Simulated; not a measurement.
# AlNH (quartet): wave-function methods side by side at distance N2–H3 = 1.403 Å, 6-31G, part 2 of 2

Gaussian basis; 6-31G, core rule «outside noble gas», up to 6 orbitals frozen.

### 8 CCSDT(Q) on UHF

Input file in.yaml:

```yaml
crystal:
  periodic: [false, false, false]
  atoms:
    - {symbol: Al, position_ang: [0.000000, -0.023612, 0.693454]}
    - {symbol: N, position_ang: [0.000000, 0.129149, -1.209395]}
    - {symbol: H, position_ang: [0.000000, -1.162619, -1.756886]}
basis:
  gaussian: {orbitals: 6-31G}
magnetization: {spin_polarized: true, initial_magnetization: 3}
correlation: {method: ccsdt_q, electrons: outside_noble_gas}
```

Launch:

```console
$ dft run in.yaml --threads 1 --pin off --events-out ev --progress --plain --max-ram 2393MiB
```

What it wrote (excerpt; [...] marks lines left out):

```text
Functional definition: HF
  name "HF"
  cite "Fock, Z. Phys. 61, 126 (1930) doi:10.1007/BF01340294"
  parent pbe
[...]
518 factors; integrals over basis functions are off by at most 9.6e-8 eV
[...]
mean field -8074.39116068 eV, -296.7284021359 hartree, gradient 9.0e-6 eV, S^2 3.942726; 17 other end points of the search recorded, 0 dependent functions left out
determinant -8074.39116068 eV, -296.7284021359 hartree, with singles and doubles -8077.78959089 eV, -296.8532921429 hartree
determinant -8074.37355791 eV, -296.7277552462 hartree, with singles and doubles -8077.86238863 eV, -296.8559674102 hartree
determinant -8073.58006620 eV, -296.6985949639 hartree, with singles and doubles -8076.75698865 eV, -296.8153447102 hartree
determinant -8073.16394583 eV, -296.6833028221 hartree, with singles and doubles -8076.72583779 eV, -296.8141999373 hartree
[...]
determinant -8071.39489850 eV, -296.6182915317 hartree, with singles and doubles -8075.22434989 eV, -296.7590212747 hartree
determinant -8074.39116068 eV, -296.7284021359 hartree, with singles and doubles -8077.79871924 eV, -296.8536276035 hartree
determinant -8074.37355791 eV, -296.7277552462 hartree, with singles and doubles -8077.87447375 eV, -296.8564115304 hartree
6 core orbitals not correlated: weight in the atoms' cores, before any rotation towards them, 1.000 or more for the frozen orbitals, at most 0.000 for the correlated occupied ones
reference -8074.37355791 eV, -296.7277552462 hartree; 6, 3 occupied and 12, 15 virtual orbitals, 518 factors
second order -2.67831613 eV of doubles, -0.00000000 eV of singles
cycle   1  -2.97018316 eV  change   -2.9e-1 eV  update   8.9e-2
[...]
cycle  28  -3.62768167 eV  change   -5.3e-7 eV  update   9.3e-7
perturbative correction -0.01561813 eV, -0.0005739555 hartree
Total energy: -8078.01685770 eV, -296.8616440440 hartree
```

Run time: 3.8 s. Hardware: 1 thread of Arm Neoverse V2, shared host.

From the report: ⟨S²⟩ of the determinant 3.937 (pure quartet: 3.75); correlation -3.6433 eV; T1 0.061; largest double amplitude 0.07.

### 9 CCSDTQ on ROHF

in.yaml, as its differences from that of step 8:

```diff
@@ -8,3 +8,3 @@
   gaussian: {orbitals: 6-31G}
-magnetization: {spin_polarized: true, initial_magnetization: 3}
-correlation: {method: ccsdt_q, electrons: outside_noble_gas}
+magnetization: {spin_polarized: false, initial_magnetization: 3}
+correlation: {method: ccsdtq, electrons: outside_noble_gas}
```

Launched as before.

What it wrote (excerpt; [...] marks lines left out):

```text
Functional definition: HF
  name "HF"
  cite "Fock, Z. Phys. 61, 126 (1930) doi:10.1007/BF01340294"
  parent pbe
[...]
518 factors; integrals over basis functions are off by at most 9.6e-8 eV
[...]
mean field -8074.14265474 eV, -296.7192697111 hartree, gradient 1.5e-6 eV, S^2 3.750000; 20 other end points of the search recorded, 0 dependent functions left out
[...]
determinant -8074.14265474 eV, -296.7192697111 hartree, with singles and doubles -8077.85177141 eV, -296.8555772348 hartree
determinant -8074.14215439 eV, -296.7192513237 hartree, with singles and doubles -8077.85828560 eV, -296.8558166269 hartree
determinant -8074.11727151 eV, -296.7183368948 hartree, with singles and doubles -8077.77696179 eV, -296.8528280320 hartree
determinant -8073.39755031 eV, -296.6918876284 hartree, with singles and doubles -8076.80242054 eV, -296.8170143016 hartree
[...]
determinant -8074.14265474 eV, -296.7192697111 hartree, with singles and doubles -8077.86173430 eV, -296.8559433641 hartree
determinant -8074.14215439 eV, -296.7192513237 hartree, with singles and doubles -8077.86246887 eV, -296.8559703593 hartree
determinant -8074.11727151 eV, -296.7183368948 hartree, with singles and doubles -8077.78134584 eV, -296.8529891427 hartree
determinant -8073.27916100 eV, -296.6875369015 hartree, with singles and doubles -8077.84572872 eV, -296.8553551699 hartree
[...]
6 core orbitals not correlated: weight in the atoms' cores, before any rotation towards them, 1.000 or more for the frozen orbitals, at most 0.000 for the correlated occupied ones
reference -8074.14215439 eV, -296.7192513237 hartree; 6, 3 occupied and 12, 15 virtual orbitals, 518 factors
second order -3.06014715 eV of doubles, -0.04289864 eV of singles
cycle   1  -3.32606021 eV  change   -2.2e-1 eV  update   9.2e-2
[...]
cycle  31  -3.87372004 eV  change   -1.9e-7 eV  update   1.1e-6
Total energy: -8078.01587443 eV, -296.8616079096 hartree
```

It took 37 s on 1 thread of Arm Neoverse V2, shared host; peak memory 0.26 GiB.

From the report: correlation -3.8737 eV; T1 0.054; largest double amplitude 0.07.

### 10 CASSCF and MRCISD+Q, 5 electrons in 5 orbitals

in.yaml, as its differences from that of step 9:

```diff
@@ -9,2 +9,2 @@
 magnetization: {spin_polarized: false, initial_magnetization: 3}
-correlation: {method: ccsdtq, electrons: outside_noble_gas}
+correlation: {method: fic_mrcisd_q, electrons: outside_noble_gas, active_space: {window: {electrons: 5, orbitals: 5}}}
```

The command is unchanged.

What it wrote (excerpt; [...] marks lines left out):

```text
Functional definition: HF
  name "HF"
  cite "Fock, Z. Phys. 61, 126 (1930) doi:10.1007/BF01340294"
  parent pbe
[...]
302 factors; integrals over basis functions are off by at most 2.6e-4 eV
[...]
mean field -8074.14250415 eV, -296.7192641773 hartree, gradient 2.7e-6 eV, S^2 3.750000; 17 other end points of the search recorded, 0 dependent functions left out
reference -8074.14200372 eV, -296.7192457868 hartree; 12, 9 occupied and 12, 15 virtual orbitals, 302 factors
state -8075.21474596 eV, -296.7586683370 hartree
contracted CI cycle   1: correlation 0.00000000 eV, 0.0000000000 hartree, residual 1.23e1 eV
contracted CI cycle   2: correlation -2.33381730 eV, -0.0857662038 hartree, residual 2.60e0 eV
contracted CI cycle   3: correlation -2.50862662 eV, -0.0921903280 hartree, residual 1.04e0 eV
contracted CI cycle   4: correlation -2.54197690 eV, -0.0934159280 hartree, residual 4.60e-1 eV
[...]
contracted CI cycle   4: correlation -2.95827010 eV, -0.1087144210 hartree, residual 3.57e-1 eV
contracted CI cycle   5: correlation -2.96166231 eV, -0.1088390824 hartree, residual 1.33e-1 eV
contracted CI cycle   6: correlation -2.96214905 eV, -0.1088569699 hartree, residual 5.63e-2 eV
contracted CI cycle   7: correlation -2.96224192 eV, -0.1088603828 hartree, residual 2.50e-2 eV
contracted CI cycle   8: correlation -2.96226165 eV, -0.1088611079 hartree, residual 1.18e-2 eV
contracted CI cycle   9: correlation -2.96226628 eV, -0.1088612778 hartree, residual 5.85e-3 eV
contracted CI cycle  10: correlation -2.96226726 eV, -0.1088613141 hartree, residual 2.54e-3 eV
contracted CI cycle  11: correlation -2.96226746 eV, -0.1088613212 hartree, residual 1.18e-3 eV
state -8074.72242533 eV, -296.7405758876 hartree; corrected -8077.92718117 eV, -296.8583484922 hartree
state -8075.21474596 eV, -296.7586683370 hartree; corrected -8077.96593363 eV, -296.8597726190 hartree
Total energy: -8077.96593363 eV, -296.8597726190 hartree
```

Run time: 1.8 s. Hardware: 1 thread of Arm Neoverse V2, shared host.

From the report: 17 determinants; active occupations 1.91, 1.00, 1.00, 1.00, 0.09.

### 11 CASSCF and NEVPT2, 5 electrons in 5 orbitals

in.yaml, as its differences from that of step 10:

```diff
@@ -9,2 +9,2 @@
 magnetization: {spin_polarized: false, initial_magnetization: 3}
-correlation: {method: fic_mrcisd_q, electrons: outside_noble_gas, active_space: {window: {electrons: 5, orbitals: 5}}}
+correlation: {method: sc_nevpt2, electrons: outside_noble_gas, active_space: {window: {electrons: 5, orbitals: 5}}}
```

Launched as before.

What it wrote (excerpt; [...] marks lines left out):

```text
Functional definition: HF
  name "HF"
  cite "Fock, Z. Phys. 61, 126 (1930) doi:10.1007/BF01340294"
  parent pbe
[...]
302 factors; integrals over basis functions are off by at most 2.6e-4 eV
[...]
mean field -8074.14250415 eV, -296.7192641773 hartree, gradient 2.7e-6 eV, S^2 3.750000; 17 other end points of the search recorded, 0 dependent functions left out
reference -8074.14200372 eV, -296.7192457868 hartree; 12, 9 occupied and 12, 15 virtual orbitals, 302 factors
state -8075.21474596 eV, -296.7586683370 hartree
state -8075.21474596 eV, -296.7586683370 hartree; corrected -8077.46047078 eV, -296.8411972019 hartree
state -8074.72242533 eV, -296.7405758876 hartree
state -8074.72242533 eV, -296.7405758876 hartree; corrected -8077.32224702 eV, -296.8361175725 hartree
state -8075.21474596 eV, -296.7586683370 hartree; corrected -8077.46047078 eV, -296.8411972019 hartree
Total energy: -8077.46047078 eV, -296.8411972019 hartree
```

Run time: 1.4 s. Hardware: 1 thread of Arm Neoverse V2, shared host.

From the report: 17 determinants; active occupations 1.91, 1.00, 1.00, 1.00, 0.09.

### 12 Full CI

in.yaml, as its differences from that of step 11:

```diff
@@ -9,2 +9,2 @@
 magnetization: {spin_polarized: false, initial_magnetization: 3}
-correlation: {method: sc_nevpt2, electrons: outside_noble_gas, active_space: {window: {electrons: 5, orbitals: 5}}}
+correlation: {method: fci, electrons: outside_noble_gas}
```

Launched as before.

What it wrote (excerpt; [...] marks lines left out):

```text
Functional definition: HF
  name "HF"
  cite "Fock, Z. Phys. 61, 126 (1930) doi:10.1007/BF01340294"
  parent pbe
[...]
518 factors; integrals over basis functions are off by at most 9.6e-8 eV
[...]
mean field -8074.14265474 eV, -296.7192697111 hartree, gradient 1.5e-6 eV, S^2 3.750000; 17 other end points of the search recorded, 0 dependent functions left out
[...]
determinant -8074.14215439 eV, -296.7192513237 hartree, with singles and doubles -8077.85821287 eV, -296.8558139540 hartree
determinant -8074.11727151 eV, -296.7183368948 hartree, with singles and doubles -8077.77688114 eV, -296.8528250681 hartree
determinant -8073.12591109 eV, -296.6819050713 hartree, with singles and doubles -8076.72492624 eV, -296.8141664385 hartree
determinant -8074.14215439 eV, -296.7192513237 hartree, with singles and doubles -8077.86239743 eV, -296.8559677339 hartree
determinant -8074.11727151 eV, -296.7183368948 hartree, with singles and doubles -8077.78126493 eV, -296.8529861694 hartree
6 core orbitals not correlated: weight in the atoms' cores, before any rotation towards them, 1.000 or more for the frozen orbitals, at most 0.000 for the correlated occupied ones
reference -8074.14215439 eV, -296.7192513237 hartree; 6, 3 occupied and 12, 15 virtual orbitals, 518 factors
state -8078.01696790 eV, -296.8616480937 hartree
Total energy: -8078.01696790 eV, -296.8616480937 hartree
```

Wall time 2.3 min (1 thread of Arm Neoverse V2, shared host); peak memory 0.99 GiB.

From the report: 7,588,672 determinants, symmetry A''.

### 13 How many determinants matter

Natural occupations of the FCI state about the gap (report; correlated orbitals 1 to 10): 1.980, 1.930, 1.909, 1.005, 0.991, 0.988, 0.091, 0.037, 0.031, 0.013. The count of effectively unpaired electrons, Σ n²(2 − n)², is 3.09; a single determinant of this spin has 3.

### 14 All levels against the top one

The yardstick is full CI for this spin, exact in this basis with these frozen cores. Rows without a time come out of other runs: HF, MP2 and CCSD of CCSD(T), CCSDT of CCSDT(Q), CASSCF and MRCISD of the multireference runs.

Differences are taken before rounding.

```tsv
method	energy from the lowest RHF (kJ/mol)	from FCI (kJ/mol)	time
RHF	0.0	+373.8	
UHF	-24.0	+349.9	0.48 s
RMP2	-299.3	+74.5	
UMP2	-280.7	+93.1	
CISD	-337.9	+35.9	0.9 s
RCCSD	-358.9	+14.9	
UCCSD	-360.1	+13.8	
RCCSD(T)	-370.3	+3.5	2 s
UCCSD(T)	-369.5	+4.3	1.5 s
BCCD(T)	-369.8	+4.1	2.2 s
RCCSDT	-372.2	+1.6	
UCCSDT	-372.3	+1.5	
RCCSDT(Q)	-373.8	0.0	4.8 s
UCCSDT(Q)	-373.8	0.0	3.8 s
RCCSDTQ	-373.7	+0.1	37 s
CASSCF pair	-103.5	+270.4	
NEVPT2 pair	-320.1	+53.7	1.4 s
MRCISD pair	-349.7	+24.1	
MRCISD+Q pair	-368.9	+4.9	1.8 s
FCI	-373.8	0	2.3 min
```

Among the levels timed on like hardware and quicker than the yardstick, those that no quicker one beats, quickest first: UHF (0.48 s, +349.9 kJ/mol); CISD (0.9 s, +35.9 kJ/mol); UCCSD(T) (1.5 s, +4.3 kJ/mol); RCCSD(T) (2 s, +3.5 kJ/mol); UCCSDT(Q) (3.8 s, 0.0 kJ/mol).

### 15 Results

The summary covers parts 1 to 2.

| quantity | value |
| --- | --- |
| FCI below the RHF energy | -3.8745 eV |
| RMP2 from FCI | +74.5 kJ/mol |
| UMP2 from FCI | +93.1 kJ/mol |
| RCCSD from FCI | +14.9 kJ/mol |
| RCCSD(T) from FCI | +3.5 kJ/mol |
| UCCSD(T) from FCI | +4.3 kJ/mol |
| RCCSDT(Q) from FCI | 0.0 kJ/mol |
| UCCSDT(Q) from FCI | 0.0 kJ/mol |
| NEVPT2 pair from FCI | +53.7 kJ/mol |
| MRCISD+Q pair from FCI | +4.9 kJ/mol |
| levels within 1 kcal/mol (43 meV) | RCCSD(T), BCCD(T), RCCSDT, UCCSDT, RCCSDT(Q), UCCSDT(Q), RCCSDTQ |
| T1 diagnostic | 0.051 |
| effectively unpaired electrons | 3.09 |

What this shows: RCCSD(T) lands +3.5 kJ/mol from the yardstick (0.9 % of the correlation energy). The occupations are near whole numbers, but T1 = 0.051 shows that the orbitals relax strongly. Of the multireference levels listed MRCISD+Q pair comes nearest in total energy (+4.9 kJ/mol), which doesn't show that its space is the better one. Coupled cluster took another determinant than the lowest Hartree-Fock one. These misses are within one basis, not against nature; the frozen cores of restricted and unrestricted runs differ, which can shift their rows.

UCCSDT(Q) reaches 0.0 kJ/mol from the reference in 3.8 s, where FCI took 2.3 min; the quickest level in the cost chart, UHF, takes 0.48 s and misses by 349.9 kJ/mol.
